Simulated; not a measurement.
**BNH3 (quartet): wB97M-V, B2PLYP, RPA-PBE over a scan of the distance B1–H4 along a hydrogen transfer, cc-pVDZ**

How well do these functionals follow the top wave-function level for BNH3 (quartet) over a scan of the distance B1–H4 along a hydrogen transfer?

Computed with an electronic-structure code, Gaussian basis. Level: cc-pVDZ, all electrons in the functionals, frozen cores in the correlation of double hybrids and RPA.

To be run: wB97M-V, B2PLYP, RPA-PBE, at 1.110 Å; 1.194 Å; 1.279 Å; 1.364 Å; 1.450 Å; 1.535 Å; 1.621 Å; 1.706 Å; 1.792 Å.

16 further runs of the same task are left out: 8 for a known fault of the program, 4 that didn't finish, 4 set aside as unsound or not needed.

## 1. The system

The geometry derives from fragments relaxed apart (PBE0/def2-TZVP) and kept rigid, so it is no stationary point. A hydrogen atom is moved between rigid fragments.

5 atoms, charge 0, spin multiplicity 4.

Atoms are counted from 1 here; the program's logs count them from 0.

Bond lengths: B1–H2 1.193 Å, B1–H3 1.193 Å, B1–H4 1.193 Å. Angles: H2–B1–H3 120.0°, H2–B1–H4 120.0°, H3–B1–H4 120.0°.

No dispersion term is added; wB97M-V holds VV10 nonlocal correlation.

The geometry shown and the zero of energy belong to the point 1.194 Å. The yardstick, UCCSDT(Q), and other wave-function levels (R restricted, U unrestricted, valence and pair active spaces) come from earlier runs.

## 2. wB97M-V, 1.110 Å

The input, in.yaml:

```yaml
crystal:
  periodic: [false, false, false]
  atoms:
    - {symbol: B, position_ang: [-1.421720, 0.000000, 0.000000]}
    - {symbol: H, position_ang: [-2.018453, 1.033571, 0.000000]}
    - {symbol: H, position_ang: [-2.018453, -1.033571, 0.000000]}
    - {symbol: H, position_ang: [-0.311720, 0.000000, 0.000000]}
    - {symbol: N, position_ang: [1.410280, 0.000000, 0.000000]}
basis:
  gaussian: {orbitals: cc-pVDZ}
magnetization: {spin_polarized: true, initial_magnetization: 3}
hamiltonian: {xc: {name: wB97M-V}}
output: {orbitals: {seedname: orbitals}}
```

Started as:

```
> dft run in.yaml --threads 1 --pin off --events-out ev --progress --plain --max-ram 2393MiB
```

Output (excerpt; [...] marks lines left out):

```text
Functional definition: wB97M-V
  name "wB97M-V"
  cite "Mardirossian & Head-Gordon, J. Chem. Phys. 144, 214110 (2016) doi:10.1063/1.4952647"
  cite "Becke, J. Chem. Phys. 107, 8554 (1997) doi:10.1063/1.475007"
  cite "Vydrov & Van Voorhis, J. Chem. Phys. 133, 244103 (2010) doi:10.1063/1.3521275"
  # Of w^i u^j: cxij and so on, Table III.
[...]
  gx(w, u) = 1 - cx + cx01*u + cx10*w
  gss(w, u) = css00 + css04*u^4 + css10*w + css20*w^2 + css43*w^4*u^3
  gos(w, u) = cos00 + cos10*w + (cos20 + cos21*u)*w^2 + (cos60 + cos61*u)*w^6
[...]
      + integral(e_c_pw_mod_opposite_spin*gos(b97_w_opposite, b97_u_opposite)) + vv10(b, c)
395 factors; integrals over basis functions are off by at most 1.7e-3 eV
136 factors; integrals over basis functions are off by at most 1.4e-5 eV
[...]
mean field -2207.60536120 eV, -81.1280006553 hartree, gradient 8.7e-5 eV, S^2 3.752808; 0 other end points of the search recorded, 0 dependent functions left out
reference -2207.60539038 eV, -81.1280017278 hartree; 9, 6 occupied and 34, 37 virtual orbitals, 395 factors
Total energy: -2207.60539038 eV, -81.1280017278 hartree
```

It took 3 s on 1 thread of Arm Neoverse V1, shared host.

From the report: ⟨S²⟩ of the determinant 3.753 (pure quartet: 3.75).

## 3. wB97M-V, 1.194 Å

The input, in.yaml:

```yaml
crystal:
  periodic: [false, false, false]
  atoms:
    - {symbol: B, position_ang: [-1.424742, 0.000000, 0.000000]}
    - {symbol: H, position_ang: [-2.021475, 1.033571, 0.000000]}
    - {symbol: H, position_ang: [-2.021475, -1.033571, 0.000000]}
    - {symbol: H, position_ang: [-0.231276, 0.000000, 0.000000]}
    - {symbol: N, position_ang: [1.407258, 0.000000, 0.000000]}
basis:
  gaussian: {orbitals: cc-pVDZ}
magnetization: {spin_polarized: true, initial_magnetization: 3}
hamiltonian: {xc: {name: wB97M-V}}
output: {forces: true, orbitals: {seedname: orbitals}}
```

The command is unchanged.

Output:

```text
Functional definition: wB97M-V
  name "wB97M-V"
  cite "Mardirossian & Head-Gordon, J. Chem. Phys. 144, 214110 (2016) doi:10.1063/1.4952647"
  cite "Becke, J. Chem. Phys. 107, 8554 (1997) doi:10.1063/1.475007"
  cite "Vydrov & Van Voorhis, J. Chem. Phys. 133, 244103 (2010) doi:10.1063/1.3521275"
  # Of w^i u^j: cxij and so on, Table III.
  parameter omega = 0.3/bohr
  parameter cx = 0.15
  parameter cx01 = 1.007
  parameter cx10 = 0.259
  parameter css00 = 0.443
  parameter css04 = -1.437
  parameter css10 = -4.535
  parameter css20 = -3.390
  parameter css43 = 4.278
  parameter cos00 = 1.000
  parameter cos10 = 1.358
  parameter cos20 = 2.924
  parameter cos21 = -8.812
  parameter cos60 = -1.390
  parameter cos61 = 9.142
  parameter b = 6.0
  parameter c = 0.01
  gx(w, u) = 1 - cx + cx01*u + cx10*w
  gss(w, u) = css00 + css04*u^4 + css10*w + css20*w^2 + css43*w^4*u^3
  gos(w, u) = cos00 + cos10*w + (cos20 + cos21*u)*w^2 + (cos60 + cos61*u)*w^6
  exchange = spin_sum(e_x_unif_sr(omega)*gx(b97_w, b97_u_x)) + cx*exact_x_sr(omega) + exact_x_lr(omega)
  correlation = spin_sum(e_c_pw_mod_same_spin*gss(b97_w, b97_u_same))
      + integral(e_c_pw_mod_opposite_spin*gos(b97_w_opposite, b97_u_opposite)) + vv10(b, c)
397 factors; integrals over basis functions are off by at most 1.5e-3 eV
136 factors; integrals over basis functions are off by at most 1.4e-5 eV
mean field evaluation 1: about -2207.2811 eV, gradient 6.0e0 eV
mean field evaluation 2: about -2207.6051 eV, gradient 1.6e0 eV
mean field evaluation 4: about -2207.6512 eV, gradient 1.5e-1 eV
mean field evaluation 8: about -2207.6541 eV, gradient 1.3e-2 eV
mean field -2207.65413482 eV, -81.1297930530 hartree, gradient 2.6e-5 eV, S^2 3.753396; 0 other end points of the search recorded, 0 dependent functions left out
the calculation of the forces begins
reference -2207.65416401 eV, -81.1297941257 hartree; 9, 6 occupied and 34, 37 virtual orbitals, 397 factors
Total energy: -2207.65416401 eV, -81.1297941257 hartree
Atom 0 at    -1.424742     0.000000     0.000000 Å, force    -0.656960    -0.000000     0.000000 eV/Å
Atom 1 at    -2.021475     1.033571     0.000000 Å, force    -0.104097     0.177528     0.000000 eV/Å
Atom 2 at    -2.021475    -1.033571     0.000000 Å, force    -0.104097    -0.177528     0.000000 eV/Å
Atom 3 at    -0.231276     0.000000     0.000000 Å, force    -0.566482    -0.000000    -0.000000 eV/Å
Atom 4 at     1.407258     0.000000     0.000000 Å, force     1.431636    -0.000000     0.000000 eV/Å
Dipole moment:    -0.036674     0.000000     0.000000 e Å
```

Wall time 3.5 s (1 thread of Arm Neoverse V1, shared host).

From the report: ⟨S²⟩ of the determinant 3.753 (pure quartet: 3.75).

## 4. wB97M-V, 1.279 Å

The input, in.yaml:

```yaml
crystal:
  periodic: [false, false, false]
  atoms:
    - {symbol: B, position_ang: [-1.427838, 0.000000, 0.000000]}
    - {symbol: H, position_ang: [-2.024572, 1.033571, 0.000000]}
    - {symbol: H, position_ang: [-2.024572, -1.033571, 0.000000]}
    - {symbol: H, position_ang: [-0.148838, 0.000000, 0.000000]}
    - {symbol: N, position_ang: [1.404162, 0.000000, 0.000000]}
basis:
  gaussian: {orbitals: cc-pVDZ}
magnetization: {spin_polarized: true, initial_magnetization: 3}
hamiltonian: {xc: {name: wB97M-V}}
output: {orbitals: {seedname: orbitals}}
```

Same command.

Output (excerpt; [...] marks lines left out):

```text
Functional definition: wB97M-V
  name "wB97M-V"
  cite "Mardirossian & Head-Gordon, J. Chem. Phys. 144, 214110 (2016) doi:10.1063/1.4952647"
  cite "Becke, J. Chem. Phys. 107, 8554 (1997) doi:10.1063/1.475007"
  cite "Vydrov & Van Voorhis, J. Chem. Phys. 133, 244103 (2010) doi:10.1063/1.3521275"
  # Of w^i u^j: cxij and so on, Table III.
[...]
  gx(w, u) = 1 - cx + cx01*u + cx10*w
[...]
399 factors; integrals over basis functions are off by at most 1.2e-3 eV
136 factors; integrals over basis functions are off by at most 1.4e-5 eV
[...]
mean field -2207.53579934 eV, -81.1254443042 hartree, gradient 4.2e-5 eV, S^2 3.754561; 0 other end points of the search recorded, 0 dependent functions left out
reference -2207.53582858 eV, -81.1254453787 hartree; 9, 6 occupied and 34, 37 virtual orbitals, 399 factors
Total energy: -2207.53582858 eV, -81.1254453787 hartree
```

Run time: 3 s. Hardware: 1 thread of Arm Neoverse V1, shared host.

From the report: ⟨S²⟩ of the determinant 3.755 (pure quartet: 3.75).

From 1.194 Å: +11.4 kJ/mol.

## 5. wB97M-V, 1.364 Å

The input, in.yaml:

```yaml
crystal:
  periodic: [false, false, false]
  atoms:
    - {symbol: B, position_ang: [-1.430915, 0.000000, 0.000000]}
    - {symbol: H, position_ang: [-2.027649, 1.033571, 0.000000]}
    - {symbol: H, position_ang: [-2.027649, -1.033571, 0.000000]}
    - {symbol: H, position_ang: [-0.066915, 0.000000, 0.000000]}
    - {symbol: N, position_ang: [1.401085, 0.000000, 0.000000]}
basis:
  gaussian: {orbitals: cc-pVDZ}
magnetization: {spin_polarized: true, initial_magnetization: 3}
hamiltonian: {xc: {name: wB97M-V}}
output: {forces: true, orbitals: {seedname: orbitals}}
```

Launched as before.

Output:

```text
Functional definition: wB97M-V
  name "wB97M-V"
  cite "Mardirossian & Head-Gordon, J. Chem. Phys. 144, 214110 (2016) doi:10.1063/1.4952647"
  cite "Becke, J. Chem. Phys. 107, 8554 (1997) doi:10.1063/1.475007"
  cite "Vydrov & Van Voorhis, J. Chem. Phys. 133, 244103 (2010) doi:10.1063/1.3521275"
  # Of w^i u^j: cxij and so on, Table III.
  parameter omega = 0.3/bohr
  parameter cx = 0.15
  parameter cx01 = 1.007
  parameter cx10 = 0.259
  parameter css00 = 0.443
  parameter css04 = -1.437
  parameter css10 = -4.535
  parameter css20 = -3.390
  parameter css43 = 4.278
  parameter cos00 = 1.000
  parameter cos10 = 1.358
  parameter cos20 = 2.924
  parameter cos21 = -8.812
  parameter cos60 = -1.390
  parameter cos61 = 9.142
  parameter b = 6.0
  parameter c = 0.01
  gx(w, u) = 1 - cx + cx01*u + cx10*w
  gss(w, u) = css00 + css04*u^4 + css10*w + css20*w^2 + css43*w^4*u^3
  gos(w, u) = cos00 + cos10*w + (cos20 + cos21*u)*w^2 + (cos60 + cos61*u)*w^6
  exchange = spin_sum(e_x_unif_sr(omega)*gx(b97_w, b97_u_x)) + cx*exact_x_sr(omega) + exact_x_lr(omega)
  correlation = spin_sum(e_c_pw_mod_same_spin*gss(b97_w, b97_u_same))
      + integral(e_c_pw_mod_opposite_spin*gos(b97_w_opposite, b97_u_opposite)) + vv10(b, c)
399 factors; integrals over basis functions are off by at most 1.2e-3 eV
136 factors; integrals over basis functions are off by at most 1.4e-5 eV
mean field evaluation 1: about -2206.9506 eV, gradient 6.1e0 eV
mean field evaluation 2: about -2207.2712 eV, gradient 2.1e0 eV
mean field evaluation 4: about -2207.3306 eV, gradient 3.1e-1 eV
mean field evaluation 8: about -2207.3341 eV, gradient 6.8e-3 eV
mean field evaluation 16: about -2207.3341 eV, gradient 1.5e-5 eV
mean field -2207.33409171 eV, -81.1180316855 hartree, gradient 1.5e-5 eV, S^2 3.756586; 0 other end points of the search recorded, 0 dependent functions left out
the calculation of the forces begins
reference -2207.33412104 eV, -81.1180327634 hartree; 9, 6 occupied and 34, 37 virtual orbitals, 399 factors
Total energy: -2207.33412104 eV, -81.1180327634 hartree
Atom 0 at    -1.430915     0.000000     0.000000 Å, force     1.305195     0.000000     0.000000 eV/Å
Atom 1 at    -2.027649     1.033571     0.000000 Å, force    -0.015637     0.220232    -0.000000 eV/Å
Atom 2 at    -2.027649    -1.033571     0.000000 Å, force    -0.015637    -0.220232     0.000000 eV/Å
Atom 3 at    -0.066915     0.000000     0.000000 Å, force    -2.565470     0.000000    -0.000000 eV/Å
Atom 4 at     1.401085     0.000000     0.000000 Å, force     1.291550    -0.000000    -0.000000 eV/Å
Dipole moment:    -0.111545    -0.000000     0.000000 e Å
```

Run time: 3.5 s. Hardware: 1 thread of Arm Neoverse V1, shared host.

From the report: ⟨S²⟩ of the determinant 3.757 (pure quartet: 3.75).

From 1.194 Å: +30.9 kJ/mol.

## 6. wB97M-V, 1.450 Å

The input, in.yaml:

```yaml
crystal:
  periodic: [false, false, false]
  atoms:
    - {symbol: B, position_ang: [-1.434029, 0.000000, 0.000000]}
    - {symbol: H, position_ang: [-2.030762, 1.033571, 0.000000]}
    - {symbol: H, position_ang: [-2.030762, -1.033571, 0.000000]}
    - {symbol: H, position_ang: [0.015971, 0.000000, 0.000000]}
    - {symbol: N, position_ang: [1.397971, 0.000000, 0.000000]}
basis:
  gaussian: {orbitals: cc-pVDZ}
magnetization: {spin_polarized: true, initial_magnetization: 3}
hamiltonian: {xc: {name: wB97M-V}}
output: {orbitals: {seedname: orbitals}}
```

Launched as before.

Output (excerpt; [...] marks lines left out):

```text
Functional definition: wB97M-V
  name "wB97M-V"
  cite "Mardirossian & Head-Gordon, J. Chem. Phys. 144, 214110 (2016) doi:10.1063/1.4952647"
  cite "Becke, J. Chem. Phys. 107, 8554 (1997) doi:10.1063/1.475007"
  cite "Vydrov & Van Voorhis, J. Chem. Phys. 133, 244103 (2010) doi:10.1063/1.3521275"
  # Of w^i u^j: cxij and so on, Table III.
[...]
  gx(w, u) = 1 - cx + cx01*u + cx10*w
[...]
397 factors; integrals over basis functions are off by at most 1.2e-3 eV
136 factors; integrals over basis functions are off by at most 1.4e-5 eV
[...]
mean field -2207.12103549 eV, -81.1102020140 hartree, gradient 1.8e-5 eV, S^2 3.759361; 0 other end points of the search recorded, 0 dependent functions left out
reference -2207.12106494 eV, -81.1102030961 hartree; 9, 6 occupied and 34, 37 virtual orbitals, 397 factors
Total energy: -2207.12106494 eV, -81.1102030961 hartree
```

Wall time 3 s (1 thread of Arm Neoverse V1, shared host).

From the report: ⟨S²⟩ of the determinant 3.759 (pure quartet: 3.75).

From 1.194 Å: +51.4 kJ/mol.

## 7. wB97M-V, 1.535 Å

The input, in.yaml:

```yaml
crystal:
  periodic: [false, false, false]
  atoms:
    - {symbol: B, position_ang: [-1.437106, 0.000000, 0.000000]}
    - {symbol: H, position_ang: [-2.033839, 1.033571, 0.000000]}
    - {symbol: H, position_ang: [-2.033839, -1.033571, 0.000000]}
    - {symbol: H, position_ang: [0.097894, 0.000000, 0.000000]}
    - {symbol: N, position_ang: [1.394894, 0.000000, 0.000000]}
basis:
  gaussian: {orbitals: cc-pVDZ}
magnetization: {spin_polarized: true, initial_magnetization: 3}
hamiltonian: {xc: {name: wB97M-V}}
output: {forces: true, orbitals: {seedname: orbitals}}
```

Launched as before.

Output:

```text
Functional definition: wB97M-V
  name "wB97M-V"
  cite "Mardirossian & Head-Gordon, J. Chem. Phys. 144, 214110 (2016) doi:10.1063/1.4952647"
  cite "Becke, J. Chem. Phys. 107, 8554 (1997) doi:10.1063/1.475007"
  cite "Vydrov & Van Voorhis, J. Chem. Phys. 133, 244103 (2010) doi:10.1063/1.3521275"
  # Of w^i u^j: cxij and so on, Table III.
  parameter omega = 0.3/bohr
  parameter cx = 0.15
  parameter cx01 = 1.007
  parameter cx10 = 0.259
  parameter css00 = 0.443
  parameter css04 = -1.437
  parameter css10 = -4.535
  parameter css20 = -3.390
  parameter css43 = 4.278
  parameter cos00 = 1.000
  parameter cos10 = 1.358
  parameter cos20 = 2.924
  parameter cos21 = -8.812
  parameter cos60 = -1.390
  parameter cos61 = 9.142
  parameter b = 6.0
  parameter c = 0.01
  gx(w, u) = 1 - cx + cx01*u + cx10*w
  gss(w, u) = css00 + css04*u^4 + css10*w + css20*w^2 + css43*w^4*u^3
  gos(w, u) = cos00 + cos10*w + (cos20 + cos21*u)*w^2 + (cos60 + cos61*u)*w^6
  exchange = spin_sum(e_x_unif_sr(omega)*gx(b97_w, b97_u_x)) + cx*exact_x_sr(omega) + exact_x_lr(omega)
  correlation = spin_sum(e_c_pw_mod_same_spin*gss(b97_w, b97_u_same))
      + integral(e_c_pw_mod_opposite_spin*gos(b97_w_opposite, b97_u_opposite)) + vv10(b, c)
397 factors; integrals over basis functions are off by at most 1.2e-3 eV
136 factors; integrals over basis functions are off by at most 1.4e-5 eV
mean field evaluation 1: about -2206.5884 eV, gradient 6.9e0 eV
mean field evaluation 2: about -2206.8922 eV, gradient 3.0e0 eV
mean field evaluation 4: about -2206.9611 eV, gradient 3.1e-1 eV
mean field evaluation 8: about -2206.9648 eV, gradient 1.1e-2 eV
mean field evaluation 16: about -2206.9648 eV, gradient 1.7e-5 eV
mean field -2206.96478452 eV, -81.1044598965 hartree, gradient 1.7e-5 eV, S^2 3.761461; 0 other end points of the search recorded, 0 dependent functions left out
the calculation of the forces begins
reference -2206.96481406 eV, -81.1044609823 hartree; 9, 6 occupied and 34, 37 virtual orbitals, 397 factors
Total energy: -2206.96481406 eV, -81.1044609823 hartree
Atom 0 at    -1.437106     0.000000     0.000000 Å, force     0.898377    -0.000000    -0.000000 eV/Å
Atom 1 at    -2.033839     1.033571     0.000000 Å, force     0.076400     0.281765    -0.000000 eV/Å
Atom 2 at    -2.033839    -1.033571     0.000000 Å, force     0.076400    -0.281765     0.000000 eV/Å
Atom 3 at     0.097894     0.000000     0.000000 Å, force    -1.356781    -0.000000     0.000000 eV/Å
Atom 4 at     1.394894     0.000000     0.000000 Å, force     0.305603     0.000000     0.000000 eV/Å
Dipole moment:    -0.220512    -0.000000     0.000000 e Å
```

Run time: 3.5 s. Hardware: 1 thread of Arm Neoverse V1, shared host.

From the report: ⟨S²⟩ of the determinant 3.761 (pure quartet: 3.75).

From 1.194 Å: +66.5 kJ/mol.

## 8. wB97M-V, 1.621 Å

The input, in.yaml:

```yaml
crystal:
  periodic: [false, false, false]
  atoms:
    - {symbol: B, position_ang: [-1.440220, 0.000000, 0.000000]}
    - {symbol: H, position_ang: [-2.036953, 1.033571, 0.000000]}
    - {symbol: H, position_ang: [-2.036953, -1.033571, 0.000000]}
    - {symbol: H, position_ang: [0.180780, 0.000000, 0.000000]}
    - {symbol: N, position_ang: [1.391780, 0.000000, 0.000000]}
basis:
  gaussian: {orbitals: cc-pVDZ}
magnetization: {spin_polarized: true, initial_magnetization: 3}
hamiltonian: {xc: {name: wB97M-V}}
output: {forces: true, orbitals: {seedname: orbitals}}
```

The command is unchanged.

Output:

```text
Functional definition: wB97M-V
  name "wB97M-V"
  cite "Mardirossian & Head-Gordon, J. Chem. Phys. 144, 214110 (2016) doi:10.1063/1.4952647"
  cite "Becke, J. Chem. Phys. 107, 8554 (1997) doi:10.1063/1.475007"
  cite "Vydrov & Van Voorhis, J. Chem. Phys. 133, 244103 (2010) doi:10.1063/1.3521275"
  # Of w^i u^j: cxij and so on, Table III.
  parameter omega = 0.3/bohr
  parameter cx = 0.15
  parameter cx01 = 1.007
  parameter cx10 = 0.259
  parameter css00 = 0.443
  parameter css04 = -1.437
  parameter css10 = -4.535
  parameter css20 = -3.390
  parameter css43 = 4.278
  parameter cos00 = 1.000
  parameter cos10 = 1.358
  parameter cos20 = 2.924
  parameter cos21 = -8.812
  parameter cos60 = -1.390
  parameter cos61 = 9.142
  parameter b = 6.0
  parameter c = 0.01
  gx(w, u) = 1 - cx + cx01*u + cx10*w
  gss(w, u) = css00 + css04*u^4 + css10*w + css20*w^2 + css43*w^4*u^3
  gos(w, u) = cos00 + cos10*w + (cos20 + cos21*u)*w^2 + (cos60 + cos61*u)*w^6
  exchange = spin_sum(e_x_unif_sr(omega)*gx(b97_w, b97_u_x)) + cx*exact_x_sr(omega) + exact_x_lr(omega)
  correlation = spin_sum(e_c_pw_mod_same_spin*gss(b97_w, b97_u_same))
      + integral(e_c_pw_mod_opposite_spin*gos(b97_w_opposite, b97_u_opposite)) + vv10(b, c)
399 factors; integrals over basis functions are off by at most 1.3e-3 eV
136 factors; integrals over basis functions are off by at most 1.4e-5 eV
mean field evaluation 1: about -2206.5014 eV, gradient 7.4e0 eV
mean field evaluation 2: about -2206.8101 eV, gradient 3.3e0 eV
mean field evaluation 4: about -2206.8869 eV, gradient 2.6e-1 eV
mean field evaluation 8: about -2206.8900 eV, gradient 7.6e-3 eV
mean field evaluation 16: about -2206.8900 eV, gradient 1.5e-5 eV
mean field -2206.88996845 eV, -81.1017104569 hartree, gradient 1.5e-5 eV, S^2 3.761294; 0 other end points of the search recorded, 0 dependent functions left out
the calculation of the forces begins
reference -2206.88999806 eV, -81.1017115448 hartree; 9, 6 occupied and 34, 37 virtual orbitals, 399 factors
Total energy: -2206.88999806 eV, -81.1017115448 hartree
Atom 0 at    -1.440220     0.000000     0.000000 Å, force     0.274090    -0.000000    -0.000000 eV/Å
Atom 1 at    -2.036953     1.033571     0.000000 Å, force     0.115447     0.316584     0.000000 eV/Å
Atom 2 at    -2.036953    -1.033571     0.000000 Å, force     0.115447    -0.316584     0.000000 eV/Å
Atom 3 at     0.180780     0.000000     0.000000 Å, force    -0.452992     0.000000     0.000000 eV/Å
Atom 4 at     1.391780     0.000000     0.000000 Å, force    -0.051992     0.000000    -0.000000 eV/Å
Dipole moment:    -0.278659    -0.000000     0.000000 e Å
```

Wall time 3.5 s (1 thread of Arm Neoverse V1, shared host).

From the report: ⟨S²⟩ of the determinant 3.761 (pure quartet: 3.75).

From 1.194 Å: +73.7 kJ/mol.

[end of part 1 of 3]
